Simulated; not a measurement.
**SiH₄O (singlet): one geometry, many settings at distance O1–H3 along a hydrogen transfer = 1.242 Å**

What do other methods and options give for SiH₄O (singlet) at this geometry, and how long do they take?

Method: the settings change from run to run; program: unnamed code, Gaussian basis.

6 further runs of the same task are left out: 2 for a mislabelled method, 4 that didn't finish.

## Step 1: What is computed

The geometry derives from fragments relaxed apart (PBE0/def2-TZVP) and kept rigid, so it is no stationary point. A hydrogen atom is moved between rigid fragments.

6 atoms, charge 0, spin multiplicity 1.

Atoms are counted from 1 here; the program's logs count them from 0.

Bond lengths: O1–H2 0.960 Å, O1–H3 1.242 Å, Si4–H5 1.526 Å, Si4–H6 1.526 Å. Angles: H2–O1–H3 105.1°, H5–Si4–H6 91.2°.

## Step 2: BCCD(T) on RHF/cc-pVDZ

File in.yaml:

```yaml
crystal:
  periodic: [false, false, false]
  atoms:
    - {symbol: O, position_ang: [-1.960127, 0.017219, 0.000000]}
    - {symbol: H, position_ang: [-2.209437, 0.943795, 0.000000]}
    - {symbol: H, position_ang: [-0.718127, 0.017219, 0.000000]}
    - {symbol: Si, position_ang: [1.098873, 0.017219, 0.000000]}
    - {symbol: H, position_ang: [1.711053, -0.857065, 1.090012]}
    - {symbol: H, position_ang: [1.711053, -0.857065, -1.090012]}
basis:
  gaussian: {orbitals: cc-pVDZ}
magnetization: {spin_polarized: false}
correlation: {method: bccd_t, electrons: valence, diis_vectors: 12}
scf: {lower_state_search: off}
```

Run with:

```bash
$ dft run in.yaml --threads 1 --pin off --events-out ev --progress --plain --max-ram 2393MiB
```

The program printed (excerpt; [...] marks lines left out):

```text
Functional definition: HF
  name "HF"
  cite "Fock, Z. Phys. 61, 126 (1930) doi:10.1007/BF01340294"
  parent pbe
[...]
488 factors; integrals over basis functions are off by at most 1.5e-3 eV
[...]
mean field -9958.69188941 eV, -365.9751766922 hartree, gradient 1.0e-6 eV, S^2 0.000000; 0 other end points of the search recorded, 0 dependent functions left out
6 core orbitals not correlated: weight in the atoms' cores, before any rotation towards them, 1.000 or more for the frozen orbitals, at most 0.000 for the correlated occupied ones
reference -9958.69188941 eV, -365.9751766922 hartree; 7, 7 occupied and 39, 39 virtual orbitals, 488 factors
second order -8.51388679 eV of doubles, -0.00000000 eV of singles
cycle   1  -9.02087935 eV  change   -5.1e-1 eV  update   8.8e-2
[...]
cycle  13  -9.43430272 eV  change   -8.2e-6 eV  update   1.2e-5
perturbative correction -0.27309659 eV, -0.0100361147 hartree
Total energy: -9968.39928872 eV, -366.3319170369 hartree
Checks for a lower state left out: stability, starts, cluster_reference, orbital_swaps, neighbouring_geometries, increment
```

It took 0.66 s on 1 thread of Arm Neoverse V2, shared host.

From the report: correlation -9.7074 eV; largest double amplitude 0.13.

## Step 3: CISD/cc-pVDZ

in.yaml: that of step 2 with these lines changed.

```diff
@@ -11,4 +11,4 @@
   gaussian: {orbitals: cc-pVDZ}
-magnetization: {spin_polarized: false}
-correlation: {method: bccd_t, electrons: valence, diis_vectors: 12}
-scf: {lower_state_search: off}
+correlation: {active_space: {ras: {orbitals: [7, 0, 39], electrons: 14, max_holes: 2, max_particles: 2}, fixed_orbitals: true}}
+scf: {lower_state_search: light}
+output: {forces: true}
```

Launched as before.

The program printed (excerpt; [...] marks lines left out):

```text
Functional definition: HF
  name "HF"
  cite "Fock, Z. Phys. 61, 126 (1930) doi:10.1007/BF01340294"
  parent pbe
[...]
488 factors; integrals over basis functions are off by at most 1.5e-3 eV
[...]
mean field -9958.69188941 eV, -365.9751766922 hartree, gradient 1.0e-6 eV, S^2 0.000000; 0 other end points of the search recorded, 0 dependent functions left out
reference -9958.69188941 eV, -365.9751766922 hartree; 13, 13 occupied and 39, 39 virtual orbitals, 488 factors
state -9967.18791365 eV, -366.2873998239 hartree
[...]
Total energy: -9967.18791365 eV, -366.2873998239 hartree
Atom 0 at    -1.960127     0.017219     0.000000 Å, force     4.189850    -1.205980     0.000000 eV/Å
Atom 1 at    -2.209437     0.943795     0.000000 Å, force     0.607445     0.398702    -0.000000 eV/Å
Atom 2 at    -0.718127     0.017219     0.000000 Å, force    -5.792943     1.066926    -0.000000 eV/Å
Atom 3 at     1.098873     0.017219     0.000000 Å, force     1.199254    -0.765052     0.000000 eV/Å
Atom 4 at     1.711053    -0.857065     1.090012 Å, force    -0.101803     0.252702     0.051138 eV/Å
Atom 5 at     1.711053    -0.857065    -1.090012 Å, force    -0.101803     0.252702    -0.051138 eV/Å
Dipole moment:     0.431567     0.331672     0.000000 e Å
```

It took 2.1 s on 1 thread of Arm Neoverse V2, shared host.

From the report: 53,964 determinants.

## Step 4: CCSDT(Q)/B/STO-3G

in.yaml: that of step 3 with these lines changed.

```diff
@@ -10,5 +10,5 @@
 basis:
-  gaussian: {orbitals: cc-pVDZ}
-correlation: {active_space: {ras: {orbitals: [7, 0, 39], electrons: 14, max_holes: 2, max_particles: 2}, fixed_orbitals: true}}
-scf: {lower_state_search: light}
-output: {forces: true}
+  gaussian: {orbitals: STO-3G, point_charges: [{charge: -0.50, position_ang: [4.264, -0.185, -0.862]}]}
+magnetization: {spin_polarized: false}
+hamiltonian: {xc: {name: B3LYP}}
+correlation: {method: ccsdt_q_b, electrons: valence, diis_vectors: 1}
```

The command is unchanged.

The program printed (excerpt; [...] marks lines left out):

```text
Functional definition: B3LYP
  name "B3LYP"
  cite "Stephens, Devlin, Chabalowski & Frisch, J. Phys. Chem. 98, 11623 (1994) doi:10.1021/j100096a001"
  cite "Becke, Phys. Rev. A 38, 3098 (1988) doi:10.1103/PhysRevA.38.3098"
  cite "Lee, Yang & Parr, Phys. Rev. B 37, 785 (1988) doi:10.1103/PhysRevB.37.785"
  cite "Vosko, Wilk & Nusair, Can. J. Phys. 58, 1200 (1980) doi:10.1139/p80-159"
[...]
288 factors; integrals over basis functions are off by at most 5.2e-8 eV
[...]
mean field -9865.20128473 eV, -362.5394603403 hartree, gradient 8.5e-6 eV, S^2 0.000000; 1 other end points of the search recorded, 0 dependent functions left out
6 core orbitals not correlated: weight in the atoms' cores, before any rotation towards them, 0.999 or more for the frozen orbitals, at most 0.000 for the correlated occupied ones
reference -9838.78563384 eV, -361.5687030753 hartree; 7, 7 occupied and 5, 5 virtual orbitals, 288 factors
second order -2.63021872 eV of doubles, -0.18412704 eV of singles
cycle   1  -3.32788917 eV  change   -5.2e-1 eV  update   9.0e-2
[...]
cycle  45  -3.85254951 eV  change   -1.1e-7 eV  update   4.1e-7
perturbative correction -0.00158722 eV, -0.0000583291 hartree
Total energy: -9842.63977057 eV, -361.7103399877 hartree
```

Run time: 0.81 s. Hardware: 1 thread of Arm Neoverse V2, shared host.

From the report: correlation -3.8541 eV; T1 0.012; largest double amplitude 0.20. The orbitals are Kohn-Sham ones, so correlation energy and T1 don't compare with those on Hartree-Fock orbitals.

## Step 5: MP2 on RHF/cc-pVDZ

in.yaml: that of step 4 with these lines changed.

```diff
@@ -10,5 +10,4 @@
 basis:
-  gaussian: {orbitals: STO-3G, point_charges: [{charge: -0.50, position_ang: [4.264, -0.185, -0.862]}]}
+  gaussian: {orbitals: cc-pVDZ}
 magnetization: {spin_polarized: false}
-hamiltonian: {xc: {name: B3LYP}}
-correlation: {method: ccsdt_q_b, electrons: valence, diis_vectors: 1}
+correlation: {method: mp2, electrons: outside_noble_gas}
```

Launched as before.

The program printed:

```text
Functional definition: HF
  name "HF"
  cite "Fock, Z. Phys. 61, 126 (1930) doi:10.1007/BF01340294"
  parent pbe
  exchange = exact_x
  correlation = 0
488 factors; integrals over basis functions are off by at most 1.5e-3 eV
mean field evaluation 1: about -9955.0234 eV, gradient 3.8e1 eV
mean field evaluation 2: about -9955.0247 eV, gradient 3.8e1 eV
mean field evaluation 4: about -9958.5904 eV, gradient 2.9e0 eV
mean field evaluation 8: about -9958.6906 eV, gradient 2.3e-1 eV
mean field -9958.69188941 eV, -365.9751766922 hartree, gradient 1.0e-6 eV, S^2 0.000000; 0 other end points of the search recorded, 0 dependent functions left out; unrestricted orbitals would lower it
mean field evaluation 16: about -9958.8294 eV, gradient 3.8e0 eV
6 core orbitals not correlated: weight in the atoms' cores, before any rotation towards them, 1.000 or more for the frozen orbitals, at most 0.000 for the correlated occupied ones
reference -9958.69188941 eV, -365.9751766922 hartree; 7, 7 occupied and 39, 39 virtual orbitals, 488 factors
second order -8.51388679 eV of doubles, -0.00000000 eV of singles
Total energy: -9967.20577620 eV, -366.2880562608 hartree
```

Wall time 0.27 s (1 thread of Arm Neoverse V2, shared host).

## Step 6: HF/def2-mTZVP

in.yaml: that of step 5 with these lines changed.

```diff
@@ -10,4 +10,5 @@
 basis:
-  gaussian: {orbitals: cc-pVDZ}
+  gaussian: {orbitals: def2-mTZVP, fitting: {mean_field: def2-universal-jkfit}}
 magnetization: {spin_polarized: false}
-correlation: {method: mp2, electrons: outside_noble_gas}
+hamiltonian: {xc: hf}
+output: {orbitals: {seedname: orbitals}}
```

The command is unchanged.

The program printed:

```text
Functional definition: HF
  name "HF"
  cite "Fock, Z. Phys. 61, 126 (1930) doi:10.1007/BF01340294"
  parent pbe
  exchange = exact_x
  correlation = 0
277 factors; integrals over basis functions are off by at most 8.8e-1 eV
mean field evaluation 1: about -9955.2658 eV, gradient 4.1e1 eV
mean field evaluation 2: about -9956.6604 eV, gradient 3.8e1 eV
mean field evaluation 4: about -9959.2542 eV, gradient 1.1e0 eV
mean field evaluation 8: about -9959.2831 eV, gradient 7.4e-6 eV
mean field -9959.28311370 eV, -365.9969037838 hartree, gradient 7.4e-6 eV, S^2 0.000000; 0 other end points of the search recorded, 0 dependent functions left out
reference -9959.28311370 eV, -365.9969037838 hartree; 13, 13 occupied and 45, 45 virtual orbitals, 277 factors
Total energy: -9959.28311370 eV, -365.9969037838 hartree
```

It took 0.15 s on 1 thread of Arm Neoverse V2, shared host.

## Step 7: BCCD(T)/cc-pVDZ

in.yaml: that of step 6 with these lines changed.

```diff
@@ -10,5 +10,6 @@
 basis:
-  gaussian: {orbitals: def2-mTZVP, fitting: {mean_field: def2-universal-jkfit}}
-magnetization: {spin_polarized: false}
-hamiltonian: {xc: hf}
-output: {orbitals: {seedname: orbitals}}
+  gaussian: {orbitals: cc-pVDZ}
+magnetization: {spin_polarized: true, initial_magnetization: 0}
+hamiltonian: {xc: {name: PBE0}}
+correlation: {method: bccd_t, electrons: valence}
+scf: {lower_state_search: off}
```

Launched as before.

The program printed (excerpt; [...] marks lines left out):

```text
Functional definition: PBE0
  name "PBE0"
  cite "Adamo & Barone, J. Chem. Phys. 110, 6158 (1999) doi:10.1063/1.478522"
  cite "Perdew, Burke & Ernzerhof, Phys. Rev. Lett. 77, 3865 (1996) doi:10.1103/PhysRevLett.77.3865"
  parent pbe
[...]
488 factors; integrals over basis functions are off by at most 1.5e-3 eV
[...]
mean field -9980.58395589 eV, -366.7796952960 hartree, gradient 3.6e-6 eV, S^2 0.000000; 0 other end points of the search recorded, 0 dependent functions left out
6 core orbitals not correlated: weight in the atoms' cores, before any rotation towards them, 1.000 or more for the frozen orbitals, at most 0.000 for the correlated occupied ones
reference -9958.33124221 eV, -365.9619231518 hartree; 7, 7 occupied and 39, 39 virtual orbitals, 488 factors
second order -8.91513111 eV of doubles, -0.23943127 eV of singles
cycle   1  -9.29898902 eV  change   -1.5e-1 eV  update   1.0e-1
[...]
cycle  13  -9.75137346 eV  change   -2.2e-6 eV  update   9.8e-6
perturbative correction -0.27307601 eV, -0.0100353582 hartree
Total energy: -9968.35569168 eV, -366.3303148752 hartree
Checks for a lower state left out: stability, starts, cluster_reference, orbital_swaps, neighbouring_geometries, increment
```

Wall time 2.3 s (1 thread of Arm Neoverse V2, shared host).

From the report: ⟨S²⟩ of the determinant 0.000 (pure singlet: 0.00); correlation -10.0244 eV; largest double amplitude 0.13.

## Step 8: CCSD(T)/6-31G*

in.yaml: that of step 7 with these lines changed.

```diff
@@ -10,6 +10,6 @@
 basis:
-  gaussian: {orbitals: cc-pVDZ}
+  gaussian: {orbitals: "6-31G*"}
 magnetization: {spin_polarized: true, initial_magnetization: 0}
-hamiltonian: {xc: {name: PBE0}}
-correlation: {method: bccd_t, electrons: valence}
-scf: {lower_state_search: off}
+hamiltonian: {xc: {name: PBE}}
+correlation: {method: ccsd_t, electrons: outside_noble_gas}
+output: {forces: true}
```

The command is unchanged.

The program printed (excerpt; [...] marks lines left out):

```text
Functional definition: PBE
  name "PBE"
  cite "Perdew, Burke & Ernzerhof, Phys. Rev. Lett. 77, 3865 (1996) doi:10.1103/PhysRevLett.77.3865"
  parent pbe
[...]
418 factors; integrals over basis functions are off by at most 9.5e-4 eV
[...]
mean field -9979.17096388 eV, -366.7277687976 hartree, gradient 4.6e-6 eV, S^2 0.000000; 12 other end points of the search recorded, 0 dependent functions left out
6 core orbitals not correlated: weight in the atoms' cores, before any rotation towards them, 1.000 or more for the frozen orbitals, at most 0.000 for the correlated occupied ones
reference -9957.04572828 eV, -365.9146813864 hartree; 7, 7 occupied and 29, 29 virtual orbitals, 418 factors
second order -8.11856719 eV of doubles, -0.46236631 eV of singles
cycle   1  -8.44976398 eV  change    1.2e-1 eV  update   1.1e-1
[...]
cycle  20  -8.97279995 eV  change   7.4e-10 eV  update   3.5e-8
perturbative correction -0.23835201 eV, -0.0087592747 hartree
[...]
Total energy: -9966.25688024 eV, -366.2531849774 hartree
Atom 0 at    -1.960127     0.017219     0.000000 Å, force     3.380406    -1.776189    -0.000000 eV/Å
Atom 1 at    -2.209437     0.943795     0.000000 Å, force     0.349613     1.030895    -0.000000 eV/Å
Atom 2 at    -0.718127     0.017219     0.000000 Å, force    -4.548727     0.962913     0.000000 eV/Å
Atom 3 at     1.098873     0.017219     0.000000 Å, force     1.021811    -0.590522    -0.000000 eV/Å
Atom 4 at     1.711053    -0.857065     1.090012 Å, force    -0.101552     0.186452     0.115789 eV/Å
Atom 5 at     1.711053    -0.857065    -1.090012 Å, force    -0.101552     0.186452    -0.115789 eV/Å
Dipole moment:     0.434907     0.326379     0.000000 e Å
```

Run time: 15 s. Hardware: 1 thread of Arm Neoverse V2, shared host.

From the report: ⟨S²⟩ of the determinant 0.000 (pure singlet: 0.00); correlation -9.2112 eV; T1 0.023; largest double amplitude 0.13. The orbitals are Kohn-Sham ones, so correlation energy and T1 don't compare with those on Hartree-Fock orbitals.

## Step 9: The runs in one table


```csv
level,correlated,functions,energy (eV),from RCCSDT(Q) (meV),time
BCCD(T) on RHF/cc-pVDZ,valence,52,-9968.3993,64.1,0.66 s
CISD/cc-pVDZ,valence,52,-9967.1879,,2.1 s
"CCSDT(Q)/B/STO-3G (beside a point charge, on B3LYP orbitals)",valence,18,-9842.6398,,0.81 s
MP2 on RHF/cc-pVDZ,outside noble gas,52,-9967.2058,1257.6,0.27 s
HF/def2-mTZVP,,58,-9959.2831,,0.15 s
BCCD(T)/cc-pVDZ (on PBE0 orbitals),valence,52,-9968.3557,107.7,2.3 s
CCSD(T)/6-31G* (on PBE orbitals),outside noble gas,42,-9966.2569,,15 s
```

## Step 10: What came out

| quantity | value |
| --- | --- |
| runs | 7 |
| quickest | HF/def2-mTZVP, 0.15 s |
| slowest | CCSD(T)/6-31G* (on PBE orbitals), 15 s |

What this shows: Total energies in different bases, with other cores or another treatment of relativity can't be set against each other. CCSD(T)/6-31G* (on PBE orbitals) took 97 times as long as HF/def2-mTZVP; the jobs differ in more than the method. Among the correlated runs with a miss given, it spans +64 to +1258 meV. Cores frozen from Kohn-Sham orbitals shift the total energy.
